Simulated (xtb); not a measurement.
xtb input (GFN2-xTB):

```bash
xtb mol.xyz --gfn 2 --sp --chrg 0 --uhf 1
```
mol.xyz:
```
2

O     -0.00000000    -0.00000000    -0.71416636
F      0.00000000     0.00000000     0.63481454
```

Output:

```
-----------------------------------------------------------
     |                   =====================                   |
     |                           x T B                           |
     |                   =====================                   |
     |                         S. Grimme                         |
     |          Mulliken Center for Theoretical Chemistry        |
     |                    University of Bonn                     |
      -----------------------------------------------------------

   xtb is free software: you can redistribute it and/or modify it under
   the terms of the GNU Lesser General Public License as published by
   the Free Software Foundation, either version 3 of the License, or
   (at your option) any later version.

   xtb is distributed in the hope that it will be useful,
   but WITHOUT ANY WARRANTY; without even the implied warranty of
   MERCHANTABILITY or FITNESS FOR A PARTICULAR PURPOSE.  See the
   GNU Lesser General Public License for more details.

   Cite this work as:
   * C. Bannwarth, E. Caldeweyher, S. Ehlert, A. Hansen, P. Pracht,
     J. Seibert, S. Spicher, S. Grimme, WIREs Comput. Mol. Sci., 2020, 11,
     e01493. DOI: 10.1002/wcms.1493

   for GFN2-xTB:
   * C. Bannwarth, S. Ehlert and S. Grimme., J. Chem. Theory Comput., 2019,
     15, 1652-1671. DOI: 10.1021/acs.jctc.8b01176
   for GFN1-xTB:
   * S. Grimme, C. Bannwarth, P. Shushkov, J. Chem. Theory Comput., 2017,
     13, 1989-2009. DOI: 10.1021/acs.jctc.7b00118
   for GFN0-xTB:
   * P. Pracht, E. Caldeweyher, S. Ehlert, S. Grimme, ChemRxiv, 2019, preprint.
     DOI: 10.26434/chemrxiv.8326202.v1
   for GFN-FF:
   * S. Spicher and S. Grimme, Angew. Chem. Int. Ed., 2020, 59, 15665-15673.
     DOI: 10.1002/anie.202004239

   for ALPB and GBSA implicit solvation:
   * S. Ehlert, M. Stahn, S. Spicher, S. Grimme, J. Chem. Theory Comput.,
     2021, 17, 4250-4261. DOI: 10.1021/acs.jctc.1c00471

   for ddCOSMO and CPCM-X implicit solvation:
   * M. Stahn, S. Ehlert, S. Grimme, J. Phys. Chem. A,
     2023, XX, XXXX-XXXX. DOI: 10.1021/acs.jpca.3c04382

   for DFT-D4:
   * E. Caldeweyher, C. Bannwarth and S. Grimme, J. Chem. Phys., 2017,
     147, 034112. DOI: 10.1063/1.4993215
   * E. Caldeweyher, S. Ehlert, A. Hansen, H. Neugebauer, S. Spicher,
     C. Bannwarth and S. Grimme, J. Chem. Phys., 2019, 150, 154122.
     DOI: 10.1063/1.5090222
   * E. Caldeweyher, J.-M. Mewes, S. Ehlert and S. Grimme, Phys. Chem. Chem. Phys.
     2020, 22, 8499-8512. DOI: 10.1039/D0CP00502A

   for sTDA-xTB:
   * S. Grimme and C. Bannwarth, J. Chem. Phys., 2016, 145, 054103.
     DOI: 10.1063/1.4959605

   in the mass-spec context:
   * V. Asgeirsson, C. Bauer and S. Grimme, Chem. Sci., 2017, 8, 4879.
     DOI: 10.1039/c7sc00601b
   * J. Koopman and S. Grimme, ACS Omega 2019, 4, 12, 15120-15133.
     DOI: 10.1021/acsomega.9b02011

   for metadynamics refer to:
   * S. Grimme, J. Chem. Theory Comput., 2019, 155, 2847-2862
     DOI: 10.1021/acs.jctc.9b00143

   for SPH calculations refer to:
   * S. Spicher and S. Grimme, J. Chem. Theory Comput., 2021, 17, 1701-1714
     DOI: 10.1021/acs.jctc.0c01306

   for ONIOM refer to:
   * C. Plett, A. Katbashev, S. Ehlert, S. Grimme, M. Bursch,
     Phys. Chem. Chem. Phys., 2023, 25, 17860-17868. DOI: 10.1039/D3CP02178E

   for DIPRO refer to:
   * J. Kohn, N. Gildemeister, S. Grimme, D. Fazzi, A. Hansen,
     J. Chem. Phys., 2023, just accepted.

   for PTB refer to:
   * S. Grimme, M. Mueller, A. Hansen, J. Chem. Phys., 2023, 158, 124111.
     DOI: 10.1063/5.0137838

   with help from (in alphabetical order)
   P. Atkinson, C. Bannwarth, F. Bohle, G. Brandenburg, E. Caldeweyher
   M. Checinski, S. Dohm, S. Ehlert, S. Ehrlich, I. Gerasimov, C. Hölzer
   A. Katbashev, J. Kohn, J. Koopman, C. Lavigne, S. Lehtola, F. März, M. Müller,
   F. Musil, H. Neugebauer, J. Pisarek, C. Plett, P. Pracht, F. Pultar,
   J. Seibert, P. Shushkov, S. Spicher, M. Stahn, M. Steiner, T. Strunk,
   J. Stückrath, T. Rose, and J. Unsleber

   ID    Z sym.   atoms
    1    8 O      1
    2    9 F      2

           -------------------------------------------------
          |                Calculation Setup                |
           -------------------------------------------------

           -------------------------------------------------
          |                 G F N 2 - x T B                 |
           -------------------------------------------------

        Reference                      10.1021/acs.jctc.8b01176
      * Hamiltonian:
        H0-scaling (s, p, d)           1.850000    2.230000    2.230000
        zeta-weighting                 0.500000
      * Dispersion:
        s8                             2.700000
        a1                             0.520000
        a2                             5.000000
        s9                             5.000000
      * Repulsion:
        kExp                           1.500000    1.000000
        rExp                           1.000000
      * Coulomb:
        alpha                          2.000000
        third order                    shell-resolved
        anisotropic                    true
        a3                             3.000000
        a5                             4.000000
        cn-shift                       1.200000
        cn-exp                         4.000000
        max-rad                        5.000000

          ...................................................
          :                      SETUP                      :
          :.................................................:
          :  # basis functions                   8          :
          :  # atomic orbitals                   8          :
          :  # shells                            4          :
          :  # electrons                        13          :
          :  max. iterations                   250          :
          :  Hamiltonian                  GFN2-xTB          :
          :  restarted?                      false          :
          :  GBSA solvation                  false          :
          :  PC potential                    false          :
          :  electronic temp.          300.0000000     K    :
          :  accuracy                    1.0000000          :
          :  -> integral cutoff          0.2500000E+02      :
          :  -> integral neglect         0.1000000E-07      :
          :  -> SCF convergence          0.1000000E-05 Eh   :
          :  -> wf. convergence          0.1000000E-03 e    :
          :  Broyden damping             0.4000000          :
          :  net charge                          0          :
          :  unpaired electrons                  1          :
          ...................................................

 iter      E             dE          RMSdq      gap      omega  full diag
   1     -8.5662764 -0.856628E+01  0.433E+00    7.80       0.0  T
   2     -8.5705420 -0.426560E-02  0.271E+00    7.71       1.0  T
   3     -8.5712539 -0.711849E-03  0.141E+00    7.78       1.0  T
   4     -8.5720034 -0.749557E-03  0.916E-02    7.76       1.0  T
   5     -8.5720031  0.328939E-06  0.331E-02    7.76       2.1  T
   6     -8.5720039 -0.832911E-06  0.220E-03    7.76      32.1  T
   7     -8.5720040 -0.319414E-08  0.601E-04    7.76     117.6  T
   8     -8.5720040 -0.160354E-09  0.500E-05    7.76    1415.4  T

   *** convergence criteria satisfied after 8 iterations ***

         #    Occupation            Energy/Eh            Energy/eV
      -------------------------------------------------------------
         1        2.0000           -0.9130841             -24.8463
         2        2.0000           -0.7399950             -20.1363
         3        2.0000           -0.6571323             -17.8815
         4        2.0000           -0.6351268             -17.2827
         5        2.0000           -0.6351268             -17.2827
         6        1.5000           -0.5184003             -14.1064
         7        1.5000           -0.5184003             -14.1064 (HOMO)
         8                         -0.2332230              -6.3463 (LUMO)
      -------------------------------------------------------------
                  HL-Gap            0.2851773 Eh            7.7601 eV
             Fermi-level           -0.4471059 Eh          -12.1664 eV

 SCC (total)                   0 d,  0 h,  0 min,  0.001 sec
 SCC setup                      ...        0 min,  0.000 sec (  5.536%)
 Dispersion                     ...        0 min,  0.000 sec (  1.379%)
 classical contributions        ...        0 min,  0.000 sec (  0.926%)
 integral evaluation            ...        0 min,  0.000 sec (  9.907%)
 iterations                     ...        0 min,  0.001 sec ( 63.281%)
 molecular gradient             ...        0 min,  0.000 sec ( 11.646%)
 printout                       ...        0 min,  0.000 sec (  6.810%)

         :::::::::::::::::::::::::::::::::::::::::::::::::::::
         ::                     SUMMARY                     ::
         :::::::::::::::::::::::::::::::::::::::::::::::::::::
         :: total energy              -8.570576920002 Eh    ::
         :: gradient norm              0.049921288765 Eh/a0 ::
         :: HOMO-LUMO gap              7.760069669706 eV    ::
         ::.................................................::
         :: SCC energy                -8.572003952797 Eh    ::
         :: -> isotropic ES            0.001581321157 Eh    ::
         :: -> anisotropic ES          0.002078104115 Eh    ::
         :: -> anisotropic XC         -0.007854017736 Eh    ::
         :: -> dispersion             -0.000160192382 Eh    ::
         :: repulsion energy           0.001427032795 Eh    ::
         :: add. restraining           0.000000000000 Eh    ::
         :: total charge              -0.000000000000 e     ::
         :::::::::::::::::::::::::::::::::::::::::::::::::::::

           -------------------------------------------------
          |                Property Printout                |
           -------------------------------------------------

    * Orbital Energies and Occupations

         #    Occupation            Energy/Eh            Energy/eV
      -------------------------------------------------------------
         1        2.0000           -0.9130841             -24.8463
         2        2.0000           -0.7399950             -20.1363
         3        2.0000           -0.6571323             -17.8815
         4        2.0000           -0.6351268             -17.2827
         5        2.0000           -0.6351268             -17.2827
         6        1.5000           -0.5184003             -14.1064
         7        1.5000           -0.5184003             -14.1064 (HOMO)
         8                         -0.2332230              -6.3463 (LUMO)
      -------------------------------------------------------------
                  HL-Gap            0.2851773 Eh            7.7601 eV
             Fermi-level           -0.4471059 Eh          -12.1664 eV

     #   Z          covCN         q      C6AA      α(0)
     1   8 O        0.890    -0.080    16.208     5.398
     2   9 F        0.890     0.080     8.709     3.487

 Mol. C6AA /au·bohr⁶  :         48.554600
 Mol. C8AA /au·bohr⁸  :        915.357495
 Mol. α(0) /au        :          8.884980

Wiberg/Mayer (AO) data.
largest (>0.10) Wiberg bond orders for each atom

 ---------------------------------------------------------------------------
     #   Z sym  total        # sym  WBO       # sym  WBO       # sym  WBO
 ---------------------------------------------------------------------------
     1   8 O    1.162 --     2 F    1.162
     2   9 F    1.162 --     1 O    1.162
 ---------------------------------------------------------------------------

Topologies differ in total number of bonds
Writing topology from bond orders to xtbtopo.mol
Note: The following floating-point exceptions are signalling: IEEE_DENORMAL
normal termination of xtb

molecular dipole:
                 x           y           z       tot (Debye)
 q only:        0.000       0.000       0.203
   full:       -0.000       0.000       0.232       0.589
molecular quadrupole (traceless):
                xx          xy          yy          xz          yz          zz
 q only:        0.015       0.000       0.015       0.000       0.000      -0.030
  q+dip:        0.629       0.000       0.629      -0.000       0.000      -1.259
   full:        0.426      -0.000       0.426      -0.000       0.000      -0.853

           -------------------------------------------------
          | TOTAL ENERGY               -8.570576920002 Eh   |
          | GRADIENT NORM               0.049921288765 Eh/α |
          | HOMO-LUMO GAP               7.760069669706 eV   |
           -------------------------------------------------

------------------------------------------------------------------------
------------------------------------------------------------------------
 total:
 SCF:
```
